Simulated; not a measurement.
CuCl2 in space group C2/m (No. 12; Cu on 2a, Cl on 4i), the unnamed program at the r²SCAN+D4 level (PAW), all energies at zero smearing, with the estimated change up to a 700 eV cutoff added, with one set of potentials and settings (totals compare only within such a set). Cell of 3 atoms (1 Cu, 2 Cl): -8800.585 eV.

```csv
element,reference phase,E (eV/atom)
Cu,"Fm-3m, 1 atoms in the cell",-6631.4395
Cl,"Cmce, 4 atoms in the cell",-1083.6978
```

Formation energy per atom, worked out: (-8800.585 − 1×(-6631.4395) − 2×(-1083.6978))/3 = -0.583 eV/atom (-56 kJ per mol of atoms), at 0 K, without zero-point energy or fitted corrections.

Measured, for comparison: ΔH_f (eV/atom) -0.71 [room temperature; 298 K; as given in Amanda Wang, Ryan Kingsbury, Matthew McDermott et al., Scientific Reports (2021), doi:10.1038/s41598-021-94550-5] against -0.58. The calculation is for a static lattice.

The workflow started from an entry of the Crystallography Open Database (COD). Whether it is the stable phase at ambient conditions was not checked. The r²SCAN+D4 relaxation kept the symmetry of its start; its stability against distortions is not shown here. No spin polarisation was allowed. The references are the lowest solids computed at this level, not always the standard phases (solids in place of the gases).

Potentials: the later of the program's two PAW sets.
